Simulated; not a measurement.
# AlH3O (singlet): CAM-B3LYP, wB97M-V over a scan of the distance Al1–O2, cc-pVDZ, part 2 of 2

Gaussian basis; cc-pVDZ, all electrons in the functionals. The steps go on from the part before.

## 14. wB97M-V, 1.515 Å

File in.yaml:

```yaml
crystal:
  periodic: [false, false, false]
  atoms:
    - {symbol: Al, position_ang: [0.000000, 0.000000, 0.547460]}
    - {symbol: O, position_ang: [0.000000, 0.000000, -0.967540]}
    - {symbol: H, position_ang: [0.000000, 1.386849, 1.307471]}
    - {symbol: H, position_ang: [0.000000, -1.386849, 1.307471]}
    - {symbol: H, position_ang: [0.000000, 0.000000, -1.911765]}
basis:
  gaussian: {orbitals: cc-pVDZ}
hamiltonian: {xc: {name: wB97M-V}}
output: {forces: true, orbitals: {seedname: orbitals}}
```

Started as:

```sh
$ dft run in.yaml --threads 1 --pin off --events-out ev --progress --plain --max-ram 2393MiB
```

Log (excerpt; [...] marks lines left out):

```text
Functional definition: wB97M-V
  name "wB97M-V"
  cite "Mardirossian & Head-Gordon, J. Chem. Phys. 144, 214110 (2016) doi:10.1063/1.4952647"
  cite "Becke, J. Chem. Phys. 107, 8554 (1997) doi:10.1063/1.475007"
  cite "Vydrov & Van Voorhis, J. Chem. Phys. 133, 244103 (2010) doi:10.1063/1.3521275"
  # Of w^i u^j: cxij and so on, Table III.
[...]
  gx(w, u) = 1 - cx + cx01*u + cx10*w
[...]
Atom 1 at     0.000000     0.000000    -0.967540 Å, force     0.000000     0.000000    -7.877528 eV/Å
Atom 2 at     0.000000     1.386849     1.307471 Å, force     0.000000     0.035013     0.081746 eV/Å
Atom 3 at     0.000000    -1.386849     1.307471 Å, force    -0.000000    -0.035013     0.081746 eV/Å
Atom 4 at     0.000000     0.000000    -1.911765 Å, force     0.000000    -0.000000    -0.330447 eV/Å
Dipole moment:     0.000000    -0.000000    -0.377708 e Å
```

Wall time 3.1 s (1 thread of Arm Neoverse V2, shared host).

## 15. wB97M-V, 1.656 Å

File in.yaml:

```yaml
crystal:
  periodic: [false, false, false]
  atoms:
    - {symbol: Al, position_ang: [0.000000, 0.000000, 0.599556]}
    - {symbol: O, position_ang: [0.000000, 0.000000, -1.056365]}
    - {symbol: H, position_ang: [0.000000, 1.386849, 1.359567]}
    - {symbol: H, position_ang: [0.000000, -1.386849, 1.359567]}
    - {symbol: H, position_ang: [0.000000, 0.000000, -2.000590]}
basis:
  gaussian: {orbitals: cc-pVDZ}
hamiltonian: {xc: {name: wB97M-V}}
output: {forces: true, orbitals: {seedname: orbitals}}
```

The command is unchanged.

Log (excerpt; [...] marks lines left out):

```text
Functional definition: wB97M-V
  name "wB97M-V"
  cite "Mardirossian & Head-Gordon, J. Chem. Phys. 144, 214110 (2016) doi:10.1063/1.4952647"
  cite "Becke, J. Chem. Phys. 107, 8554 (1997) doi:10.1063/1.475007"
  cite "Vydrov & Van Voorhis, J. Chem. Phys. 133, 244103 (2010) doi:10.1063/1.3521275"
  # Of w^i u^j: cxij and so on, Table III.
[...]
  gx(w, u) = 1 - cx + cx01*u + cx10*w
[...]
Atom 1 at     0.000000     0.000000    -1.056365 Å, force    -0.000000     0.000000    -0.762386 eV/Å
Atom 2 at     0.000000     1.386849     1.359567 Å, force     0.000000     0.004098    -0.025138 eV/Å
Atom 3 at     0.000000    -1.386849     1.359567 Å, force     0.000000    -0.004098    -0.025138 eV/Å
Atom 4 at     0.000000     0.000000    -2.000590 Å, force    -0.000000     0.000000    -0.346733 eV/Å
Dipole moment:     0.000000     0.000000    -0.257384 e Å
```

Run time: 3.1 s. Hardware: 1 thread of Arm Neoverse V2, shared host.

## 16. wB97M-V, 1.829 Å

File in.yaml:

```yaml
crystal:
  periodic: [false, false, false]
  atoms:
    - {symbol: Al, position_ang: [0.000000, 0.000000, 0.663541]}
    - {symbol: O, position_ang: [0.000000, 0.000000, -1.165459]}
    - {symbol: H, position_ang: [0.000000, 1.386849, 1.423552]}
    - {symbol: H, position_ang: [0.000000, -1.386849, 1.423552]}
    - {symbol: H, position_ang: [0.000000, 0.000000, -2.109684]}
basis:
  gaussian: {orbitals: cc-pVDZ}
hamiltonian: {xc: {name: wB97M-V}}
output: {forces: true, orbitals: {seedname: orbitals}}
```

Launched as before.

Log (excerpt; [...] marks lines left out):

```text
Functional definition: wB97M-V
  name "wB97M-V"
  cite "Mardirossian & Head-Gordon, J. Chem. Phys. 144, 214110 (2016) doi:10.1063/1.4952647"
  cite "Becke, J. Chem. Phys. 107, 8554 (1997) doi:10.1063/1.475007"
  cite "Vydrov & Van Voorhis, J. Chem. Phys. 133, 244103 (2010) doi:10.1063/1.3521275"
  # Of w^i u^j: cxij and so on, Table III.
[...]
  gx(w, u) = 1 - cx + cx01*u + cx10*w
[...]
Atom 1 at     0.000000     0.000000    -1.165459 Å, force    -0.000000    -0.000000     3.517433 eV/Å
Atom 2 at     0.000000     1.386849     1.423552 Å, force     0.000000    -0.020301    -0.145006 eV/Å
Atom 3 at     0.000000    -1.386849     1.423552 Å, force     0.000000     0.020301    -0.145006 eV/Å
Atom 4 at     0.000000     0.000000    -2.109684 Å, force     0.000000    -0.000000    -0.426855 eV/Å
Dipole moment:    -0.000000     0.000000    -0.090453 e Å
```

Wall time 3.1 s (1 thread of Arm Neoverse V2, shared host).

From 1.656 Å: +21.4 kJ/mol.

## 17. wB97M-V, 2.045 Å

File in.yaml:

```yaml
crystal:
  periodic: [false, false, false]
  atoms:
    - {symbol: Al, position_ang: [0.000000, 0.000000, 0.743394]}
    - {symbol: O, position_ang: [0.000000, 0.000000, -1.301606]}
    - {symbol: H, position_ang: [0.000000, 1.386849, 1.503405]}
    - {symbol: H, position_ang: [0.000000, -1.386849, 1.503405]}
    - {symbol: H, position_ang: [0.000000, 0.000000, -2.245831]}
basis:
  gaussian: {orbitals: cc-pVDZ}
hamiltonian: {xc: {name: wB97M-V}}
output: {orbitals: {seedname: orbitals}}
```

The command is unchanged.

Log (excerpt; [...] marks lines left out):

```text
Functional definition: wB97M-V
  name "wB97M-V"
  cite "Mardirossian & Head-Gordon, J. Chem. Phys. 144, 214110 (2016) doi:10.1063/1.4952647"
  cite "Becke, J. Chem. Phys. 107, 8554 (1997) doi:10.1063/1.475007"
  cite "Vydrov & Van Voorhis, J. Chem. Phys. 133, 244103 (2010) doi:10.1063/1.3521275"
  # Of w^i u^j: cxij and so on, Table III.
[...]
  gx(w, u) = 1 - cx + cx01*u + cx10*w
[...]
437 factors; integrals over basis functions are off by at most 1.4e-3 eV
151 factors; integrals over basis functions are off by at most 9.5e-6 eV
[...]
mean field -8690.99216128 eV, -319.3880709608 hartree, gradient 1.2e-5 eV, S^2 0.000000; 0 other end points of the search recorded, 0 dependent functions left out
reference -8690.99220909 eV, -319.3880727178 hartree; 12, 12 occupied and 35, 35 virtual orbitals, 437 factors
Total energy: -8690.99220909 eV, -319.3880727178 hartree
```

Run time: 2.6 s. Hardware: 1 thread of Arm Neoverse V2, shared host.

From 1.656 Å: +109.6 kJ/mol.

## 18. wB97M-V, 2.317 Å

File in.yaml:

```yaml
crystal:
  periodic: [false, false, false]
  atoms:
    - {symbol: Al, position_ang: [0.000000, 0.000000, 0.843948]}
    - {symbol: O, position_ang: [0.000000, 0.000000, -1.473052]}
    - {symbol: H, position_ang: [0.000000, 1.386849, 1.603959]}
    - {symbol: H, position_ang: [0.000000, -1.386849, 1.603959]}
    - {symbol: H, position_ang: [0.000000, 0.000000, -2.417277]}
basis:
  gaussian: {orbitals: cc-pVDZ}
hamiltonian: {xc: {name: wB97M-V}}
output: {forces: true, orbitals: {seedname: orbitals}}
```

Launched as before.

Log (excerpt; [...] marks lines left out):

```text
Functional definition: wB97M-V
  name "wB97M-V"
  cite "Mardirossian & Head-Gordon, J. Chem. Phys. 144, 214110 (2016) doi:10.1063/1.4952647"
  cite "Becke, J. Chem. Phys. 107, 8554 (1997) doi:10.1063/1.475007"
  cite "Vydrov & Van Voorhis, J. Chem. Phys. 133, 244103 (2010) doi:10.1063/1.3521275"
  # Of w^i u^j: cxij and so on, Table III.
[...]
  gx(w, u) = 1 - cx + cx01*u + cx10*w
[...]
Atom 1 at     0.000000     0.000000    -1.473052 Å, force     0.000000     0.000000     5.921275 eV/Å
Atom 2 at     0.000000     1.386849     1.603959 Å, force     0.000000    -0.028754    -0.417060 eV/Å
Atom 3 at     0.000000    -1.386849     1.603959 Å, force    -0.000000     0.028754    -0.417060 eV/Å
Atom 4 at     0.000000     0.000000    -2.417277 Å, force     0.000000     0.000000    -0.747123 eV/Å
Dipole moment:    -0.000000     0.000000     0.432196 e Å
```

It took 3 s on 1 thread of Arm Neoverse V2, shared host.

From 1.656 Å: +245.5 kJ/mol.

## 19. wB97M-V, 2.669 Å

File in.yaml:

```yaml
crystal:
  periodic: [false, false, false]
  atoms:
    - {symbol: Al, position_ang: [0.000000, 0.000000, 0.974078]}
    - {symbol: O, position_ang: [0.000000, 0.000000, -1.694922]}
    - {symbol: H, position_ang: [0.000000, 1.386849, 1.734089]}
    - {symbol: H, position_ang: [0.000000, -1.386849, 1.734089]}
    - {symbol: H, position_ang: [0.000000, 0.000000, -2.639147]}
basis:
  gaussian: {orbitals: cc-pVDZ}
magnetization: {spin_polarized: true, initial_magnetization: 0}
hamiltonian: {xc: {name: wB97M-V}}
output: {orbitals: {seedname: orbitals}}
```

The command is unchanged.

Log (excerpt; [...] marks lines left out):

```text
Functional definition: wB97M-V
  name "wB97M-V"
  cite "Mardirossian & Head-Gordon, J. Chem. Phys. 144, 214110 (2016) doi:10.1063/1.4952647"
  cite "Becke, J. Chem. Phys. 107, 8554 (1997) doi:10.1063/1.475007"
  cite "Vydrov & Van Voorhis, J. Chem. Phys. 133, 244103 (2010) doi:10.1063/1.3521275"
  # Of w^i u^j: cxij and so on, Table III.
[...]
  gx(w, u) = 1 - cx + cx01*u + cx10*w
[...]
439 factors; integrals over basis functions are off by at most 1.0e-3 eV
151 factors; integrals over basis functions are off by at most 1.6e-5 eV
[...]
mean field -8687.88208948 eV, -319.2737779305 hartree, gradient 4.2e-5 eV, S^2 0.000000; 3 other end points of the search recorded, 0 dependent functions left out
reference -8687.88213651 eV, -319.2737796588 hartree; 12, 12 occupied and 35, 35 virtual orbitals, 439 factors
Total energy: -8687.88213651 eV, -319.2737796588 hartree
```

It took 6 s on 1 thread of Arm Neoverse V2, shared host.

From the report: ⟨S²⟩ of the determinant 0.000 (pure singlet: 0.00).

From 1.656 Å: +409.6 kJ/mol.

## 20. wB97M-V, 3.034 Å

File in.yaml:

```yaml
crystal:
  periodic: [false, false, false]
  atoms:
    - {symbol: Al, position_ang: [0.000000, 0.000000, 1.109014]}
    - {symbol: O, position_ang: [0.000000, 0.000000, -1.924986]}
    - {symbol: H, position_ang: [0.000000, 1.386849, 1.869025]}
    - {symbol: H, position_ang: [0.000000, -1.386849, 1.869025]}
    - {symbol: H, position_ang: [0.000000, 0.000000, -2.869211]}
basis:
  gaussian: {orbitals: cc-pVDZ}
magnetization: {spin_polarized: true, initial_magnetization: 0}
hamiltonian: {xc: {name: wB97M-V}}
output: {forces: true, orbitals: {seedname: orbitals}}
```

Same command.

Log:

```text
Functional definition: wB97M-V
  name "wB97M-V"
  cite "Mardirossian & Head-Gordon, J. Chem. Phys. 144, 214110 (2016) doi:10.1063/1.4952647"
  cite "Becke, J. Chem. Phys. 107, 8554 (1997) doi:10.1063/1.475007"
  cite "Vydrov & Van Voorhis, J. Chem. Phys. 133, 244103 (2010) doi:10.1063/1.3521275"
  # Of w^i u^j: cxij and so on, Table III.
  parameter omega = 0.3/bohr
  parameter cx = 0.15
  parameter cx01 = 1.007
  parameter cx10 = 0.259
  parameter css00 = 0.443
  parameter css04 = -1.437
  parameter css10 = -4.535
  parameter css20 = -3.390
  parameter css43 = 4.278
  parameter cos00 = 1.000
  parameter cos10 = 1.358
  parameter cos20 = 2.924
  parameter cos21 = -8.812
  parameter cos60 = -1.390
  parameter cos61 = 9.142
  parameter b = 6.0
  parameter c = 0.01
  gx(w, u) = 1 - cx + cx01*u + cx10*w
  gss(w, u) = css00 + css04*u^4 + css10*w + css20*w^2 + css43*w^4*u^3
  gos(w, u) = cos00 + cos10*w + (cos20 + cos21*u)*w^2 + (cos60 + cos61*u)*w^6
  exchange = spin_sum(e_x_unif_sr(omega)*gx(b97_w, b97_u_x)) + cx*exact_x_sr(omega) + exact_x_lr(omega)
  correlation = spin_sum(e_c_pw_mod_same_spin*gss(b97_w, b97_u_same))
      + integral(e_c_pw_mod_opposite_spin*gos(b97_w_opposite, b97_u_opposite)) + vv10(b, c)
439 factors; integrals over basis functions are off by at most 1.0e-3 eV
151 factors; integrals over basis functions are off by at most 3.2e-5 eV
mean field evaluation 1: about -8679.6683 eV, gradient 4.0e1 eV
mean field evaluation 2: about -8564.4003 eV, gradient 1.0e2 eV
mean field evaluation 4: about -8686.0522 eV, gradient 5.7e0 eV
mean field evaluation 8: about -8686.4424 eV, gradient 7.7e-1 eV
mean field evaluation 16: about -8686.4473 eV, gradient 3.2e-3 eV
mean field evaluation 32: about -8686.4134 eV, gradient 2.3e0 eV
mean field evaluation 64: about -8686.4518 eV, gradient 8.9e-4 eV
mean field evaluation 96: about -8683.6031 eV, gradient 2.2e1 eV
mean field evaluation 128: about -8686.3936 eV, gradient 8.5e-1 eV
mean field -8686.65763180 eV, -319.2287799407 hartree, gradient 4.6e-6 eV, S^2 0.706519; 10 other end points of the search recorded, 0 dependent functions left out
the calculation of the forces begins
reference -8686.65767944 eV, -319.2287816914 hartree; 12, 12 occupied and 35, 35 virtual orbitals, 439 factors
WARN: the results are in doubt because the forces break the atoms' symmetry
Total energy: -8686.65767944 eV, -319.2287816914 hartree
Atom 0 at     0.000000     0.000000     1.109014 Å, force    -0.851970     0.000000    -0.914856 eV/Å
Atom 1 at     0.000000     0.000000    -1.924986 Å, force     1.477648    -0.000000     2.541876 eV/Å
Atom 2 at     0.000000     1.386849     1.869025 Å, force     0.210426     0.163147     0.026819 eV/Å
Atom 3 at     0.000000    -1.386849     1.869025 Å, force     0.210426    -0.163147     0.026819 eV/Å
Atom 4 at     0.000000     0.000000    -2.869211 Å, force    -1.046530    -0.000000    -1.680657 eV/Å
Dipole moment:     0.108214     0.000000     0.116181 e Å
In doubt: the forces break the atoms' symmetry
```

It took 50 s on 1 thread of Arm Neoverse V2, shared host.

From the report: ⟨S²⟩ of the determinant 0.707 (pure singlet: 0.00). The determinant is far from a pure spin state, so its energy mixes those of several spin states (harmless only where they are near-degenerate, as at dissociation). Mind the lines of doubt at the end of the log.

From 1.656 Å: +527.8 kJ/mol.

## 21. wB97M-V, 3.590 Å

File in.yaml:

```yaml
crystal:
  periodic: [false, false, false]
  atoms:
    - {symbol: Al, position_ang: [0.000000, 0.000000, 1.314559]}
    - {symbol: O, position_ang: [0.000000, 0.000000, -2.275441]}
    - {symbol: H, position_ang: [0.000000, 1.386849, 2.074570]}
    - {symbol: H, position_ang: [0.000000, -1.386849, 2.074570]}
    - {symbol: H, position_ang: [0.000000, 0.000000, -3.219666]}
basis:
  gaussian: {orbitals: cc-pVDZ}
magnetization: {spin_polarized: true, initial_magnetization: 0}
hamiltonian: {xc: {name: wB97M-V}}
output: {orbitals: {seedname: orbitals}}
```

Same command.

Log (excerpt; [...] marks lines left out):

```text
Functional definition: wB97M-V
  name "wB97M-V"
  cite "Mardirossian & Head-Gordon, J. Chem. Phys. 144, 214110 (2016) doi:10.1063/1.4952647"
  cite "Becke, J. Chem. Phys. 107, 8554 (1997) doi:10.1063/1.475007"
  cite "Vydrov & Van Voorhis, J. Chem. Phys. 133, 244103 (2010) doi:10.1063/1.3521275"
  # Of w^i u^j: cxij and so on, Table III.
[...]
  gx(w, u) = 1 - cx + cx01*u + cx10*w
[...]
441 factors; integrals over basis functions are off by at most 1.0e-3 eV
151 factors; integrals over basis functions are off by at most 6.1e-5 eV
[...]
mean field -8686.62574099 eV, -319.2276079748 hartree, gradient 7.9e-7 eV, S^2 1.002604; 8 other end points of the search recorded, 0 dependent functions left out
reference -8686.62578974 eV, -319.2276097664 hartree; 12, 12 occupied and 35, 35 virtual orbitals, 441 factors
Total energy: -8686.62578974 eV, -319.2276097664 hartree
```

Wall time 93 s (1 thread of Arm Neoverse V2, shared host).

From the report: ⟨S²⟩ of the determinant 1.003 (pure singlet: 0.00). The determinant is far from a pure spin state, so its energy mixes those of several spin states (harmless only where they are near-degenerate, as at dissociation).

From 1.656 Å: +530.9 kJ/mol.

## 22. wB97M-V, 4.555 Å

File in.yaml:

```yaml
crystal:
  periodic: [false, false, false]
  atoms:
    - {symbol: Al, position_ang: [0.000000, 0.000000, 1.671307]}
    - {symbol: O, position_ang: [0.000000, 0.000000, -2.883693]}
    - {symbol: H, position_ang: [0.000000, 1.386849, 2.431318]}
    - {symbol: H, position_ang: [0.000000, -1.386849, 2.431318]}
    - {symbol: H, position_ang: [0.000000, 0.000000, -3.827918]}
basis:
  gaussian: {orbitals: cc-pVDZ}
magnetization: {spin_polarized: true, initial_magnetization: 0}
hamiltonian: {xc: {name: wB97M-V}}
output: {orbitals: {seedname: orbitals}}
```

The command is unchanged.

Log (excerpt; [...] marks lines left out):

```text
Functional definition: wB97M-V
  name "wB97M-V"
  cite "Mardirossian & Head-Gordon, J. Chem. Phys. 144, 214110 (2016) doi:10.1063/1.4952647"
  cite "Becke, J. Chem. Phys. 107, 8554 (1997) doi:10.1063/1.475007"
  cite "Vydrov & Van Voorhis, J. Chem. Phys. 133, 244103 (2010) doi:10.1063/1.3521275"
  # Of w^i u^j: cxij and so on, Table III.
[...]
  gx(w, u) = 1 - cx + cx01*u + cx10*w
[...]
441 factors; integrals over basis functions are off by at most 1.0e-3 eV
151 factors; integrals over basis functions are off by at most 9.2e-5 eV
[...]
mean field -8686.62803008 eV, -319.2276920974 hartree, gradient 7.3e-6 eV, S^2 1.002523; 8 other end points of the search recorded, 0 dependent functions left out
reference -8686.62808065 eV, -319.2276939559 hartree; 12, 12 occupied and 35, 35 virtual orbitals, 441 factors
Total energy: -8686.62808065 eV, -319.2276939559 hartree
```

Wall time 66 s (1 thread of Arm Neoverse V2, shared host).

From the report: ⟨S²⟩ of the determinant 1.003 (pure singlet: 0.00). The determinant is far from a pure spin state, so its energy mixes those of several spin states (harmless only where they are near-degenerate, as at dissociation).

From 1.656 Å: +530.6 kJ/mol.

## 23. wB97M-V, 5.618 Å

File in.yaml:

```yaml
crystal:
  periodic: [false, false, false]
  atoms:
    - {symbol: Al, position_ang: [0.000000, 0.000000, 2.064284]}
    - {symbol: O, position_ang: [0.000000, 0.000000, -3.553716]}
    - {symbol: H, position_ang: [0.000000, 1.386849, 2.824295]}
    - {symbol: H, position_ang: [0.000000, -1.386849, 2.824295]}
    - {symbol: H, position_ang: [0.000000, 0.000000, -4.497941]}
basis:
  gaussian: {orbitals: cc-pVDZ}
magnetization: {spin_polarized: true, initial_magnetization: 0}
hamiltonian: {xc: {name: wB97M-V}}
output: {orbitals: {seedname: orbitals}}
```

Launched as before.

Log (excerpt; [...] marks lines left out):

```text
Functional definition: wB97M-V
  name "wB97M-V"
  cite "Mardirossian & Head-Gordon, J. Chem. Phys. 144, 214110 (2016) doi:10.1063/1.4952647"
  cite "Becke, J. Chem. Phys. 107, 8554 (1997) doi:10.1063/1.475007"
  cite "Vydrov & Van Voorhis, J. Chem. Phys. 133, 244103 (2010) doi:10.1063/1.3521275"
  # Of w^i u^j: cxij and so on, Table III.
[...]
  gx(w, u) = 1 - cx + cx01*u + cx10*w
[...]
441 factors; integrals over basis functions are off by at most 1.0e-3 eV
151 factors; integrals over basis functions are off by at most 1.0e-4 eV
[...]
mean field -8686.61809687 eV, -319.2273270589 hartree, gradient 1.9e-6 eV, S^2 1.002496; 7 other end points of the search recorded, 0 dependent functions left out
reference -8686.61814754 eV, -319.2273289208 hartree; 12, 12 occupied and 35, 35 virtual orbitals, 441 factors
Total energy: -8686.61814754 eV, -319.2273289208 hartree
```

Wall time 50 s (1 thread of Arm Neoverse V2, shared host).

From the report: ⟨S²⟩ of the determinant 1.002 (pure singlet: 0.00). The determinant is far from a pure spin state, so its energy mixes those of several spin states (harmless only where they are near-degenerate, as at dissociation).

From 1.656 Å: +531.6 kJ/mol.

## 24. The comparison

The yardstick is RCCSDT(Q), where the cluster series has nearly closed. It comes from earlier runs at the same points. Energies in kJ/mol, counted from 1.656 Å; blanks weren't run or aren't comparable.

```csv
level,1.304 Å,1.515 Å,1.656 Å,1.829 Å,2.045 Å,2.317 Å,2.669 Å,3.034 Å,3.590 Å,4.555 Å,5.618 Å
RCCSDT(Q),448.8,61.2,0.0,19.4,106.5,242.1,,,,,
CAM-B3LYP,425.3,55.1,0.0,24.4,115.3,252.9,416.6,517.2,516.8,517.3,518.1
wB97M-V,435.1,58.2,0.0,21.4,109.6,245.5,409.6,527.8,530.9,530.6,531.6
```

Largest miss and mean time a point (RCCSDT(Q) took 12 s a point; shared hosts):

| level | largest miss (kJ/mol) | where | time a point |
| --- | --- | --- | --- |
| CAM-B3LYP | -23.5 | 1.304 Å | 5.2 s |
| wB97M-V | -13.7 | 1.304 Å | 26 s |

## 25. Results

What follows sums up all 2 parts.

```
                                              quantity                   value
span of the RCCSDT(Q) curve (points where it is known)            448.8 kJ/mol
                               largest miss, CAM-B3LYP  -23.5 kJ/mol (1.304 Å)
                                 largest miss, wB97M-V  -13.7 kJ/mol (1.304 Å)
```

In words: Misses are known at 5 of 10 points at best, and only functionals with that many are ranked. Of the functionals, wB97M-V keep the smallest largest miss at the points compared (at most 13.7 kJ/mol) and CAM-B3LYP strays most (23.5 kJ/mol, at 1.304 Å). CAM-B3LYP, wB97M-V clearly break the spin symmetry at some points (⟨S²⟩ up to 1.00 above the pure value), so energy there is bought with a mixed spin. Functionals and the yardstick converge differently with the basis, so part of each miss in cc-pVDZ is the basis. The program flags that the yardstick's amplitudes may have other solutions at some points.
